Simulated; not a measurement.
# B2H4S: single points with varied inputs, part 2 of 2

Gaussian basis; the settings change from run to run. The steps go on from the part before.

### 7 BLYP/def2-mTZVPP

This run has atoms shaken by 0.08 Å, a grid of angular degree 11, D4 dispersion, the search for lower states set to full.

in.yaml reads:

```yaml
crystal:
  periodic: [false, false, false]
  atoms:
    - {symbol: B, position_ang: [-1.411201, 0.035809, -0.560460]}
    - {symbol: S, position_ang: [-0.476650, 0.486978, 1.022907]}
    - {symbol: B, position_ang: [1.219818, 0.199683, 0.405035]}
    - {symbol: H, position_ang: [-0.738505, -0.592224, -1.445419]}
    - {symbol: H, position_ang: [-2.562226, 0.088085, -0.390296]}
    - {symbol: H, position_ang: [1.993577, 0.287554, 1.351826]}
    - {symbol: H, position_ang: [1.658188, -0.383765, -0.510672]}
basis:
  gaussian: {orbitals: def2-mTZVPP, final_grid: {core_spheres: 5, valence_spheres: 4, degree: 11}}
hamiltonian: {xc: {name: BLYP}, dispersion: d4}
scf: {lower_state_search: full}
```

Run with:

```
$ dft run in.yaml --threads 2 --pin off --events-out ev --progress --plain --max-ram 4352MiB
```

Standard output:

```text
Functional definition: BLYP
  name "BLYP"
  cite "Becke, Phys. Rev. A 38, 3098 (1988) doi:10.1103/PhysRevA.38.3098"
  cite "Lee, Yang & Parr, Phys. Rev. B 37, 785 (1988) doi:10.1103/PhysRevB.37.785"
  parameter beta = 0.0042
  parameter a = 0.04918
  parameter b = 0.132
  parameter c = 0.2533
  parameter d = 0.349
  exchange = b88_x(beta = beta)
  correlation = lyp_c(a = a, b = b, c = c, d = d)
828 factors; their error is unknown
mean field evaluation 1: about -12249.5240 eV, gradient 2.8e1 eV
mean field evaluation 2: about -12247.9149 eV, gradient 3.6e1 eV
mean field evaluation 4: about -12252.3711 eV, gradient 2.7e0 eV
mean field evaluation 8: about -12252.3971 eV, gradient 7.1e-2 eV
mean field evaluation 16: about -12252.3737 eV, gradient 2.7e-5 eV
mean field -12252.37371826 eV, -450.2664291890 hartree, gradient 2.7e-5 eV, S^2 0.000000; 0 other end points of the search recorded, 0 dependent functions left out
reference -12252.37412313 eV, -450.2664440676 hartree; 15, 15 occupied and 70, 70 virtual orbitals, 828 factors
Total energy: -12252.62640794 eV, -450.2757153632 hartree
```

It took 0.4 s on 2 threads of Arm Neoverse V1, shared host.

### 8 SVWN5/x2c-TZVPPall

This run has multiplicity 3, restricted open-shell orbitals, high accuracy.

in.yaml reads:

```yaml
crystal:
  periodic: [false, false, false]
  atoms:
    - {symbol: B, position_ang: [-1.299189, -0.115704, -0.521957]}
    - {symbol: S, position_ang: [-0.432352, 0.489439, 0.930306]}
    - {symbol: B, position_ang: [1.289217, 0.127388, 0.567273]}
    - {symbol: H, position_ang: [-0.691558, -0.611867, -1.417236]}
    - {symbol: H, position_ang: [-2.484863, 0.005335, -0.536059]}
    - {symbol: H, position_ang: [2.094230, 0.437507, 1.389741]}
    - {symbol: H, position_ang: [1.585814, -0.400098, -0.457767]}
basis:
  gaussian: {orbitals: x2c-TZVPPall}
magnetization: {spin_polarized: false, initial_magnetization: 2}
hamiltonian: {xc: {name: SVWN5}}
accuracy: high
output: {forces: true}
```

The command is unchanged.

Standard output:

```text
Functional definition: SVWN5
  name "SVWN5"
  cite "Dirac, Proc. Camb. Phil. Soc. 26, 376 (1930) doi:10.1017/S0305004100016108"
  cite "Slater, Phys. Rev. 81, 385 (1951) doi:10.1103/PhysRev.81.385"
  cite "Vosko, Wilk & Nusair, Can. J. Phys. 58, 1200 (1980) doi:10.1139/p80-159"
  exchange = slater_x
  correlation = vwn5_c
2737 factors; integrals over basis functions are off by at most 4.8e-9 eV
mean field evaluation 1: about -12218.7412 eV, gradient 4.4e1 eV
mean field evaluation 2: about -12218.7334 eV, gradient 4.4e1 eV
mean field evaluation 4: about -12225.0464 eV, gradient 1.6e1 eV
mean field evaluation 8: about -12225.5371 eV, gradient 6.6e0 eV
mean field evaluation 16: about -12225.8679 eV, gradient 6.1e-2 eV
mean field evaluation 32: about -12223.2628 eV, gradient 1.2e1 eV
mean field evaluation 64: about -12225.6141 eV, gradient 4.0e0 eV
mean field evaluation 96: about -12225.4690 eV, gradient 5.9e0 eV
mean field evaluation 128: about -12216.0365 eV, gradient 2.9e1 eV
mean field evaluation 160: about -12225.8538 eV, gradient 3.3e-1 eV
mean field -12225.86794172 eV, -449.2923598672 hartree, gradient 2.1e-8 eV, S^2 2.000000; 12 other end points of the search recorded, 0 dependent functions left out
the calculation of the forces begins
reference -12225.86794538 eV, -449.2923600019 hartree; 16, 14 occupied and 144, 146 virtual orbitals, 2737 factors
Total energy: -12225.86794538 eV, -449.2923600019 hartree
Relativity: scalar
Atom 0 at    -1.299189    -0.115704    -0.521957 Å, force    -1.792917     1.023969     1.721381 eV/Å
Atom 1 at    -0.432352     0.489439     0.930306 Å, force     1.464420    -1.658443    -3.109800 eV/Å
Atom 2 at     1.289217     0.127388     0.567273 Å, force    -0.152856     1.180014     2.410504 eV/Å
Atom 3 at    -0.691558    -0.611867    -1.417236 Å, force     0.472701    -0.171600    -0.249137 eV/Å
Atom 4 at    -2.484863     0.005335    -0.536059 Å, force    -0.315280    -0.108541    -0.297170 eV/Å
Atom 5 at     2.094230     0.437507     1.389741 Å, force     0.444517    -0.037314     0.022618 eV/Å
Atom 6 at     1.585814    -0.400098    -0.457767 Å, force    -0.120585    -0.228085    -0.498396 eV/Å
Dipole moment:    -0.019765     0.022446     0.041967 e Å
```

Wall time 21 s (2 threads of Arm Neoverse V1, shared host); peak memory 0.63 GiB.

Largest force 3.817 eV/Å, dipole 0.25 D.

### 9 CAM-B3LYP/6-31G

Changes to in.yaml since step 8:

```diff
@@ -11,6 +11,3 @@
 basis:
-  gaussian: {orbitals: x2c-TZVPPall}
-magnetization: {spin_polarized: false, initial_magnetization: 2}
-hamiltonian: {xc: {name: SVWN5}}
-accuracy: high
-output: {forces: true}
+  gaussian: {orbitals: 6-31G}
+hamiltonian: {xc: {name: CAM-B3LYP}}
```

The command is unchanged.

Standard output:

```text
Functional definition: CAM-B3LYP
  name "CAM-B3LYP"
  cite "Yanai, Tew & Handy, Chem. Phys. Lett. 393, 51 (2004) doi:10.1016/j.cplett.2004.06.011"
  cite "Iikura, Tsuneda, Yanai & Hirao, J. Chem. Phys. 115, 3540 (2001) doi:10.1063/1.1383587"
  cite "Becke, Phys. Rev. A 38, 3098 (1988) doi:10.1103/PhysRevA.38.3098"
  cite "Lee, Yang & Parr, Phys. Rev. B 37, 785 (1988) doi:10.1103/PhysRevB.37.785"
  cite "Vosko, Wilk & Nusair, Can. J. Phys. 58, 1200 (1980) doi:10.1139/p80-159"
  parameter alpha = 0.19
  parameter beta = 0.46
  parameter omega = 0.33/bohr
  parameter ac = 0.81
  # Exact exchange under (alpha + beta erf(omega r))/r, Becke's under what is left of 1/r.
  exchange = (1 - alpha - beta)*b88_x + beta*b88_x_sr(omega) + alpha*exact_x + beta*exact_x_lr(omega)
  correlation = (1 - ac)*vwn5_c + ac*lyp_c
520 factors; integrals over basis functions are off by at most 2.5e-4 eV
219 factors; integrals over basis functions are off by at most 5.7e-6 eV
mean field evaluation 1: about -12250.5088 eV, gradient 8.3e0 eV
mean field evaluation 2: about -12250.7663 eV, gradient 3.4e0 eV
mean field evaluation 4: about -12250.8054 eV, gradient 2.3e-1 eV
mean field evaluation 8: about -12250.7845 eV, gradient 5.4e-3 eV
mean field -12250.78447591 eV, -450.2080256096 hartree, gradient 1.8e-5 eV, S^2 0.000000; 0 other end points of the search recorded, 0 dependent functions left out
reference -12250.78458386 eV, -450.2080295769 hartree; 15, 15 occupied and 24, 24 virtual orbitals, 520 factors
Total energy: -12250.78458386 eV, -450.2080295769 hartree
```

Wall time 0.6 s (2 threads of Arm Neoverse V1, shared host).

### 10 PBE0/cc-pVDZ

This run has coordinates scaled by 1.05, finite nuclei, D4 dispersion.

in.yaml reads:

```yaml
crystal:
  periodic: [false, false, false]
  atoms:
    - {symbol: B, position_ang: [-1.364148, -0.121489, -0.548055]}
    - {symbol: S, position_ang: [-0.453969, 0.513911, 0.976822]}
    - {symbol: B, position_ang: [1.353678, 0.133757, 0.595637]}
    - {symbol: H, position_ang: [-0.726136, -0.642460, -1.488097]}
    - {symbol: H, position_ang: [-2.609106, 0.005602, -0.562862]}
    - {symbol: H, position_ang: [2.198942, 0.459382, 1.459228]}
    - {symbol: H, position_ang: [1.665105, -0.420102, -0.480655]}
basis:
  gaussian: {orbitals: cc-pVDZ, nuclear_model: gaussian}
hamiltonian: {xc: {name: PBE0}, dispersion: d4}
output: {forces: true}
```

Launched as before.

Standard output:

```text
Functional definition: PBE0
  name "PBE0"
  cite "Adamo & Barone, J. Chem. Phys. 110, 6158 (1999) doi:10.1063/1.478522"
  cite "Perdew, Burke & Ernzerhof, Phys. Rev. Lett. 77, 3865 (1996) doi:10.1103/PhysRevLett.77.3865"
  parent pbe
  parameter a = 0.25
  parameter kappa = 0.804
  parameter beta = 0.06672455060314922
  exchange = (1 - a)*pbe_x(kappa = kappa, mu = beta*pi^2/3) + a*exact_x
  correlation = pbe_c(beta = beta)
626 factors; integrals over basis functions are off by at most 1.2e-3 eV
mean field evaluation 1: about -12246.6566 eV, gradient 1.2e1 eV
mean field evaluation 2: about -12246.9507 eV, gradient 8.9e0 eV
mean field evaluation 4: about -12247.2310 eV, gradient 6.3e-1 eV
mean field evaluation 8: about -12247.2296 eV, gradient 3.1e-3 eV
mean field -12247.22959684 eV, -450.0773862137 hartree, gradient 3.3e-5 eV, S^2 0.000000; 0 other end points of the search recorded, 0 dependent functions left out
the calculation of the forces begins
reference -12247.22962124 eV, -450.0773871100 hartree; 15, 15 occupied and 51, 51 virtual orbitals, 626 factors
Total energy: -12247.32161374 eV, -450.0807677720 hartree
Atom 0 at    -1.364148    -0.121489    -0.548055 Å, force     0.272378     0.118022     0.309010 eV/Å
Atom 1 at    -0.453969     0.513911     0.976822 Å, force     0.661911    -0.748826    -1.405831 eV/Å
Atom 2 at     1.353678     0.133757     0.595637 Å, force    -0.424788     0.054092     0.014781 eV/Å
Atom 3 at    -0.726136    -0.642460    -1.488097 Å, force    -0.488974     0.440598     0.806983 eV/Å
Atom 4 at    -2.609106     0.005602    -0.562862 Å, force     1.059195    -0.074469     0.081025 eV/Å
Atom 5 at     2.198942     0.459382     1.459228 Å, force    -0.773162    -0.249569    -0.688439 eV/Å
Atom 6 at     1.665105    -0.420102    -0.480655 Å, force    -0.306560     0.460151     0.882471 eV/Å
Dipole moment:     0.044729    -0.050619    -0.094996 e Å
```

It took 0.9 s on 2 threads of Arm Neoverse V1, shared host.

Largest force 1.725 eV/Å, dipole 0.56 D.

### 11 All runs side by side

| level | charge | multiplicity | geometry | functions | energy (eV) | time |
| --- | --- | --- | --- | --- | --- | --- |
| PBE-QIDH/STO-3G | 0 | 1 | relaxed | 23 | -12106.753 | 2.5 s |
| PBE/def2-TZVP | -1 | 2 | relaxed, point charge | 123 | -12271.346 | 1.8 s |
| revPBE/x2c-TZVPPall | 0 | 3 | relaxed | 160 | -12278.005 | 33 s |
| RPA/def2-TZVPD | -1 | 2 | relaxed | 156 | -12238.385 | 11 s |
| B2GP-PLYP/STO-3G | 0 | 1 | relaxed | 23 | -12107.723 | 2.5 s |
| BLYP/def2-mTZVPP | 0 | 1 | shaken | 85 | -12252.626 | 0.4 s |
| SVWN5/x2c-TZVPPall | 0 | 3 | relaxed | 160 | -12225.868 | 21 s |
| CAM-B3LYP/6-31G | 0 | 1 | relaxed | 39 | -12250.785 | 0.6 s |
| PBE0/cc-pVDZ | 0 | 1 | scaled | 66 | -12247.322 | 0.9 s |

### 12 What came out

This closing draws on all 2 parts.

```
                                         quantity                      value
                                             runs                          9
                                         quickest    BLYP/def2-mTZVPP, 0.4 s
                                          slowest  revPBE/x2c-TZVPPall, 33 s
spread of total energies, same state and geometry                   144.0 eV
                  dipole, same state and geometry             0.02 to 0.12 D
```

revPBE/x2c-TZVPPall took 83 times as long as BLYP/def2-mTZVPP. The jobs differ in tasks and options as well as level. Total energies at one charge and spin differ by 144 eV between levels, so only differences within one level mean anything. At the PBE0-D4/def2-TZVP geometry and in the same state, runs without warnings or point charges leave forces up to 0.97 eV/Å (PBE-QIDH/STO-3G), against 1.7 eV/Å where the atoms were moved.
